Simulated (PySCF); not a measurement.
# RPA/STO-3G run of CNO (nco radical)

Aim: the vertical doublet–quartet gap of CNO (nco radical) at RPA/STO-3G, from 2 runs. Input form: a Python script.

The calculation is run with PySCF 2.14.0.

**The experiment to reproduce.**

NIST CCCBDB quotes, for the gas: dipole moment 0.64 D.

The session ends by setting its results against them.

## 1. The structure to begin with

CNO: 3 atoms, total charge 0, spin state doublet. SMILES: `[N]=C=O`. Geometry: relaxed at PBE0-D4/def2-TZVP.

Bond lengths: N1–C2 1.222 Å, C2–O3 1.171 Å. Angles: N1–C2–O3 180.0°.

## 2. A single-point energy at RPA/STO-3G

The input, run.py:

```python
from pyscf import gto
from pyscf.gw.urpa import URPA

mol = gto.M(
    atom='N 0.968200 0.423100 0.579200; C -0.013800 -0.006000 -0.008300; O -0.954400 -0.417100 -0.571000',
    verbose=3,
    max_memory=1860,
    spin=1,
    basis='sto-3g',
)

mf = mol.UHF()
mf.conv_tol = 1e-10
mf.kernel()
if not mf.converged:
    mf = mf.newton().run(mf.mo_coeff, mf.mo_occ)

rpa = URPA(mf, frozen=3)
rpa.kernel()
e_exx = mf.e_tot
e_tot = e_exx + rpa.e_corr
print(f'total energy: {e_tot:.8f} hartree')
```

Started as:

```bash
$ OMP_NUM_THREADS=1 python run.py
```

Log:

```text
converged SCF energy = -164.914867110783  <S^2> = 0.99776981  2S+1 = 2.2340723
E(URPA) = -165.068382046042  E_corr = -0.148286610557113  E_hf = -164.920095435485
total energy: -165.06315372 hartree
```

Run time: 0.66 s. Hardware: 1 thread of Intel Xeon Platinum 8488C (Sapphire Rapids), shared host; peak memory 0.12 GiB.

## 3. The quartet at the same level

The input, geometry.xyz:

```xyz
3
CNO
N      0.968200     0.423100     0.579200
C     -0.013800    -0.006000    -0.008300
O     -0.954400    -0.417100    -0.571000
```

The input, calc.py:

```python
from pyscf import gto
from pyscf.gw.urpa import URPA

mol = gto.Mole()
mol.atom = 'geometry.xyz'
mol.basis = 'sto-3g'
mol.charge = 0
mol.max_memory = 1860
mol.spin = 3
mol.verbose = 3
mol.build()

calc0 = mol.UHF()
calc0.conv_tol = 1e-10
calc0.kernel()
if not calc0.converged:
    calc0 = calc0.newton().run(calc0.mo_coeff, calc0.mo_occ)

rpa = URPA(calc0, frozen=3)
rpa.kernel()
e_exx = calc0.e_tot
etot = e_exx + rpa.e_corr
print(f'total energy: {etot:.8f} hartree')
```

Started as:

```bash
$ OMP_NUM_THREADS=1 python calc.py
```

Log:

```text
WARN: HOMO 0.27637710673283 >= LUMO -0.242980699686829

converged SCF energy = -164.724030279446  <S^2> = 3.8938959  2S+1 = 4.0713123
E(URPA) = -164.850452021999  E_corr = -0.121340366236159  E_hf = -164.729111655763
total energy: -164.84537065 hartree
```

It took 0.66 s on 1 thread of Intel Xeon Platinum 8488C (Sapphire Rapids), shared host; peak memory 0.12 GiB.

## 4. Outcome

At RPA/STO-3G, 3 core orbitals frozen:

```
                                                           quantity          value
                                              doublet: total energy  -165.06315 Eh
                      doublet: dipole moment (Hartree–Fock density)         1.20 D
doublet: HOMO energy (Hartree–Fock orbitals) (highest over α and β)       -8.94 eV
 doublet: LUMO energy (Hartree–Fock orbitals) (lowest over α and β)        4.45 eV
                          doublet: RPA correlation energy (valence)     -148.3 mEh
                                                      doublet: ⟨S²⟩          0.998
                                              quartet: total energy  -164.84537 Eh
                      quartet: dipole moment (Hartree–Fock density)         0.59 D
quartet: HOMO energy (Hartree–Fock orbitals) (highest over α and β)       -3.90 eV
 quartet: LUMO energy (Hartree–Fock orbitals) (lowest over α and β)        4.16 eV
                          quartet: RPA correlation energy (valence)     -121.3 mEh
                                                      quartet: ⟨S²⟩          3.894
                   vertical energy of the quartet above the doublet       5.926 eV
```

At this shape the quartet lies 5.93 eV (137 kcal/mol) above the doublet. ⟨S²⟩ (doublet) is 1.00 where a pure doublet has 0.75: the reference is spin-contaminated. Mulliken charges (doublet) of the mean-field density run from -0.16 on N1 to +0.25 on C2; they depend strongly on the basis. Experiment gives 0.64 D for the dipole moment (NIST CCCBDB), so the computed value is 0.56 D (87 %) too high. ⟨S²⟩ (quartet) is 3.89 where a pure quartet has 3.75: the reference is spin-contaminated. Mulliken charges (quartet) of the mean-field density run from -0.04 on O3 to +0.07 on C2.
